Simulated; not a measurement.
Zinc-blende AlP was calculated with r²SCAN0 (plane waves, PAW).

Settings: plane-wave cutoff 520 eV, 8×8×8 k mesh, Fermi–Dirac smearing 0.01 eV, scalar-relativistic PAW data made under PBE.

Energies at three volumes about the minimum:

| V (Å³/atom) | E − E_lowest (meV/atom) |
|---|---|
| 19.830 | 4.25 |
| 20.339 | 0.00 |
| 20.565 | 0.61 |

Question: Fit a parabola by hand: where is the minimum, what lattice constant follows, and what is the bulk modulus?

Answer: Slopes: (0.00 − 4.25)/(20.339 − 19.830) = -8.350 and (0.61 − 0.00)/(20.565 − 20.339) = 2.699 meV/Å³. Curvature E″ = 2 × (2.699 − (-8.350))/(20.565 − 19.830) = 30.065 meV/Å⁶. From the middle of the first interval, the slope vanishes at V0 = 20.0845 − (-8.350)/30.065 = 20.362 Å³/atom. B = V0 E″ = 20.362 × 30.065 meV/Å³ × 0.1602 GPa per meV/Å³ = 98.1 GPa. With 8 atoms in the cube, a = (8 × 20.362)^(1/3) = 5.461 Å. The full Birch–Murnaghan fit to all volumes gives V0 = 20.359 Å³/atom and B0 = 95.3 GPa.

Measured, for comparison: lattice constant a 5.451 Å (static lattice: zero-point anharmonic expansion removed; as tabulated in Mejia-Rodriguez and Trickey (2018), arXiv:1807.09216).

The program is a first-principles code.
